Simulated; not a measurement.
## TaSi₂, first-principles data

TaSi2:
```
CELL_PARAMETERS angstrom
      4.77987     0.00000     0.00000
     -2.38993     4.13949     0.00000
      0.00000     0.00000     6.55386
ATOMIC_POSITIONS crystal
  Ta 0.00000 0.50000 0.33333
  Ta 0.50000 0.00000 0.00000
  Ta 0.50000 0.50000 0.66667
  Si 0.84182 0.68363 0.00000
  Si 0.15818 0.84182 0.66667
  Si 0.31637 0.15818 0.33333
  Si 0.15818 0.31637 0.00000
  Si 0.84182 0.15818 0.66667
  Si 0.68363 0.84182 0.33333
```

Space group P6_422 (No. 181); conventional cell a = 4.780 Å, b = 4.780 Å, c = 6.554 Å, α = 90.00°, β = 90.00°, γ = 120.00°.

Method: DFT-r²SCAN with PAW potentials. Geometry: relaxed at this level of theory. Other levels are named where they apply.

**Cell and energy**

| Property | Value |
|---|---|
| Volume per atom | 14.41 Å³ |
| Density | 9.11 g/cm³ |
| Formation energy from the elements (no fitted shifts) | -460 meV/atom |

**Electronic structure**

| Item | Result |
|---|---|
| Electronic character | metallic (no gap) |
| Density of states at the Fermi level | 0.32 states/eV per atom (mean over ±0.08 eV) |
| Gap with spin–orbit coupling | none (metallic) |

**Mechanics**

| Property | Value |
|---|---|
| Bulk modulus (Birch–Murnaghan fit) | 194 GPa |
| Pressure derivative B′ | 4.4 |

**Charges**

| Item | Result |
|---|---|
| Bader charges | Ta +0.95, Si -0.48 e |

Measured values beside these (the calculation is for a static lattice, so differences also hold thermal and zero-point effects unless the basis says static lattice):

| quantity | measured | r²SCAN | basis and source |
|---|---|---|---|
| ΔH_f (eV/atom) | -0.48 | -0.46 | room temperature; 298 K; as given in Amanda Wang, Ryan Kingsbury, Matthew McDermott et al., Scientific Reports (2021), doi:10.1038/s41598-021-94550-5 |

The workflow started from a Materials Project entry (that database holds measured and hypothetical structures alike); the Crystallography Open Database files this formula in space group No. 181, but the cells were not matched. Its standing as an ambient phase is unchecked. Symmetry was held in the r²SCAN relaxation; its stability against distortions is not shown here. No spin polarisation was allowed. The references are the lowest solids computed at this level, not always the standard phases. Spin–orbit coupling is left out wherever it is not named.

Potentials: the later of the program's two PAW sets.
